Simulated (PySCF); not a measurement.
**B2PLYP/STO-3G run of CH5Al (AlH2Me)**

What is the vertical ionisation energy of CH5Al (AlH2Me) at B2PLYP/STO-3G? 

The calculation is run with PySCF 2.14.0.

9 further runs of the same task are left out: 1 that didn't finish, 8 set aside as unsound or not needed.

### Step 1. Starting point

The species is CH5Al (7 atoms), meant as a singlet with charge 0. As SMILES, `[H][Al]([H])[CH3]`. The shape comes from GFN2-xTB, which is rough for such elements, and wasn't checked as a minimum.

Bond lengths: Al1–C4 1.985 Å, Al1–H2 1.551 Å, Al1–H3 1.551 Å, C4–H5 1.097 Å, C4–H6 1.098 Å, C4–H7 1.098 Å. Angles: Al1–C4–H5 113.2°, Al1–C4–H6 112.2°, Al1–C4–H7 112.2°, H2–Al1–C4 123.8°, H3–Al1–C4 123.7°, H5–C4–H6 106.1°, H5–C4–H7 105.9°, H6–C4–H7 106.7°, H2–Al1–H3 112.5°.

### Step 2. The energy at B2PLYP/STO-3G

The input, calc.py:

```python
from pyscf import gto, dft, mp

mol = gto.M(
    atom='''
Al   0.532240   0.925980  -0.002840
H    2.079610   1.030730   0.039470
H   -0.157080   2.315610  -0.032820
C   -0.456800  -0.794540  -0.002750
H   -0.578610  -1.223840  -1.005100
H   -1.469240  -0.690290   0.408830
H    0.049890  -1.563640   0.595200
''',
    max_memory=1860,
    spin=0,
    verbose=4,
    basis='sto-3g',
)

myscf = dft.RKS(mol, xc='0.53*HF + 0.47*B88, 0.73*LYP')
myscf.conv_tol = 1e-10
myscf.grids.level = 5
myscf.kernel()
if not myscf.converged:
    myscf = myscf.newton().run(myscf.mo_coeff, myscf.mo_occ)

pt = mp.MP2(myscf, frozen=6).run()
etot = myscf.e_tot + 0.27 * pt.e_corr
print('PT2 part  %.8f' % (0.27 * pt.e_corr))
print('E(%s) = %.9f' % ('B2PLYP', etot))
```

Command:

```bash
$ OMP_NUM_THREADS=1 python calc.py
```

What it wrote:

```text
PySCF version 2.14.0

[INPUT] num. atoms = 7
[INPUT] num. electrons = 24
[INPUT] charge = 0
[INPUT] spin (= nelec alpha-beta = 2S) = 0
[INPUT] symmetry False subgroup None
[INPUT] Mole.unit = angstrom
[INPUT] Symbol           X                Y                Z      unit          X                Y                Z       unit  Magmom
[INPUT]  1 Al     0.532240000000   0.925980000000  -0.002840000000 AA    1.005787832539   1.749848596825  -0.005366822194 Bohr   0.0
[INPUT]  2 H      2.079610000000   1.030730000000   0.039470000000 AA    3.929893345907   1.947797408373   0.074587490137 Bohr   0.0
[INPUT]  3 H     -0.157080000000   2.315610000000  -0.032820000000 AA   -0.296838179647   4.375868711304  -0.062020811408 Bohr   0.0
[INPUT]  4 C     -0.456800000000  -0.794540000000  -0.002750000000 AA   -0.863226893701  -1.501462995012  -0.005196746843 Bohr   0.0
[INPUT]  5 H     -0.578610000000  -1.223840000000  -1.005100000000 AA   -1.093414432935  -2.312722420288  -1.899363727800 Bohr   0.0
[INPUT]  6 H     -1.469240000000  -0.690290000000   0.408830000000 AA   -2.776461211256  -1.304459046526   0.772576731506 Bohr   0.0
[INPUT]  7 H      0.049890000000  -1.563640000000   0.595200000000 AA    0.094278436355  -2.954851357415   1.124764989341 Bohr   0.0

nuclear repulsion = 50.2673558881572
number of shells = 13
number of NR pGTOs = 57
number of NR cGTOs = 19
basis = sto-3g
ecp = {}

******** <class 'pyscf.dft.rks.RKS'> ********
method = RKS
initial guess = minao
damping factor = 0
level_shift factor = 0
DIIS = <class 'pyscf.scf.diis.CDIIS'>
diis_start_cycle = 1
diis_space = 8
diis_damp = 0
SCF conv_tol = 1e-10
SCF conv_tol_grad = None
SCF max_cycles = 50
direct_scf = True
direct_scf_tol = 1e-13
XC library pyscf.dft.libxc version 7.0.0
    S. Lehtola, C. Steigemann, M. J.T. Oliveira, and M. A.L. Marques.,  SoftwareX 7, 1–5 (2018)
XC functionals = 0.53*HF + 0.47*B88, 0.73*LYP
    A. D. Becke.,  Phys. Rev. A 38, 3098 (1988)
    C. Lee, W. Yang, and R. G. Parr.,  Phys. Rev. B 37, 785 (1988)
    B. Miehlich, A. Savin, H. Stoll, and H. Preuss.,  Chem. Phys. Lett. 157, 200 (1989)
radial grids:
    Treutler-Ahlrichs [JCP 102, 346 (1995); DOI:10.1063/1.469408] (M4) radial grids

becke partition: Becke, JCP 88, 2547 (1988); DOI:10.1063/1.454033
pruning grids: <function nwchem_prune>
grids dens level: 5
symmetrized grids: False
atomic radii adjust function: <function treutler_atomic_radii_adjust>
small_rho_cutoff = 0
Set gradient conv threshold to 1e-05
Initial guess from minao.
tot grids = 203728
init E= -279.446837696512
  HOMO = -0.303709884804158  LUMO = 0.123997894724406  gap/eV = 11.63852
cycle= 1 E= -279.866006482591  delta_E= -0.419  |g|= 0.235  |ddm|= 2.71
  HOMO = -0.234336253455868  LUMO = 0.201658732298855  gap/eV = 11.86403
cycle= 2 E= -279.881450457778  delta_E= -0.0154  |g|= 0.121  |ddm|= 0.515
  HOMO = -0.252938131971486  LUMO = 0.217204936831227  gap/eV = 12.79324
cycle= 3 E= -279.886094064362  delta_E= -0.00464  |g|= 0.0138  |ddm|= 0.179
  HOMO = -0.256131278161061  LUMO = 0.219750486318092  gap/eV = 12.94940
cycle= 4 E= -279.886166183249  delta_E= -7.21e-05  |g|= 0.00269  |ddm|= 0.0255
  HOMO = -0.256244220748656  LUMO = 0.218569477895333  gap/eV = 12.92034
cycle= 5 E= -279.886168996956  delta_E= -2.81e-06  |g|= 8.52e-05  |ddm|= 0.00483
  HOMO = -0.256142312840983  LUMO = 0.21858409768103  gap/eV = 12.91796
cycle= 6 E= -279.886169001454  delta_E= -4.5e-09  |g|= 8.48e-06  |ddm|= 0.000229
  HOMO = -0.256137528315003  LUMO = 0.218591312523543  gap/eV = 12.91803
cycle= 7 E= -279.886169001488  delta_E= -3.46e-11  |g|= 5.37e-07  |ddm|= 1.75e-05
  HOMO = -0.256137723420905  LUMO = 0.21859111359249  gap/eV = 12.91803
Extra cycle  E= -279.886169001488  delta_E= 2.84e-13  |g|= 1.11e-07  |ddm|= 1.27e-06
converged SCF energy = -279.886169001488

******** <class 'pyscf.mp.mp2.RMP2'> ********
nocc = 6, nmo = 13
frozen orbitals 6
E(RMP2) = -279.99390003096  E_corr = -0.107731029471874
E(SCS-RMP2) = -280.008509654444  E_corr = -0.122340652956131
E_corr(same-spin) = -0.00800374893475129
E_corr(oppo-spin) = -0.0997272805371225
PT2 part  -0.02908738
E(B2PLYP) = -279.915256379
```

It took 2.6 s on 1 thread of Arm Neoverse V2, shared host; peak memory 0.2 GiB.

### Step 3. The doublet cation, same level

The input, job.py:

```python
from pyscf import gto, dft, mp

system = gto.M(
    atom='''
Al     1.005788     1.749849    -0.005367
H      3.929893     1.947797     0.074587
H     -0.296838     4.375869    -0.062021
C     -0.863227    -1.501463    -0.005197
H     -1.093414    -2.312722    -1.899364
H     -2.776461    -1.304459     0.772577
H      0.094278    -2.954851     1.124765
''',
    max_memory=1860,
    basis='sto-3g',
    unit='bohr',
    spin=1,
    verbose=3,
    charge=1,
)

ks = dft.UKS(system)
ks.xc = '0.53*HF + 0.47*B88, 0.73*LYP'
ks.grids.level = 5
ks.conv_tol = 1e-10
ks.kernel()
if not ks.converged:
    ks = ks.newton().run(ks.mo_coeff, ks.mo_occ)

pt = mp.MP2(ks, frozen=6).run()
e_tot = ks.e_tot + 0.27 * pt.e_corr
print('PT2 part  %.8f' % (0.27 * pt.e_corr))
print('E(%s) = %.9f' % ('B2PLYP', e_tot))
```

Command:

```bash
$ OMP_NUM_THREADS=1 python job.py
```

What it wrote:

```text
SCF not converged.
SCF energy = -279.572925878125 after 50 cycles  <S^2> = 0.76104827  2S+1 = 2.0110179
converged SCF energy = -279.572936490661  <S^2> = 0.76330604  2S+1 = 2.0132621
E(UMP2) = -279.676426481608  E_corr = -0.10348999094671
E(SCS-UMP2) = -279.690002456296  E_corr = -0.117065965635012
PT2 part  -0.02794230
E(B2PLYP) = -279.600878788
```

Wall time 35 s (1 thread of Arm Neoverse V2, shared host); peak memory 0.41 GiB.

### Step 4. Summary of results

At B2PLYP/STO-3G, 6 core orbitals frozen:

| quantity | value |
| --- | --- |
| singlet CH5Al: total energy | -279.91526 Eh |
| singlet CH5Al: dipole moment (SCF part) | 0.16 D |
| singlet CH5Al: HOMO energy (SCF part's orbitals) | -6.97 eV |
| singlet CH5Al: LUMO energy (SCF part's orbitals) | 5.95 eV |
| singlet CH5Al: HOMO–LUMO gap (SCF part's orbitals) | 12.92 eV |
| doublet cation: total energy | -279.60088 Eh |
| doublet cation: HOMO energy (SCF part's orbitals) (highest over α and β) | -13.73 eV |
| doublet cation: LUMO energy (SCF part's orbitals) (lowest over α and β) | -10.02 eV |
| doublet cation: ⟨S²⟩ | 0.763 |
| vertical ionisation energy (to the doublet cation) | 8.555 eV |

What this shows: The vertical ionisation energy comes to 8.55 eV (197 kcal/mol). The negative HOMO energy of the first species, 6.97 eV, lies 1.58 eV below that difference. In a minimal basis such a difference can be off by several eV, whatever the method.
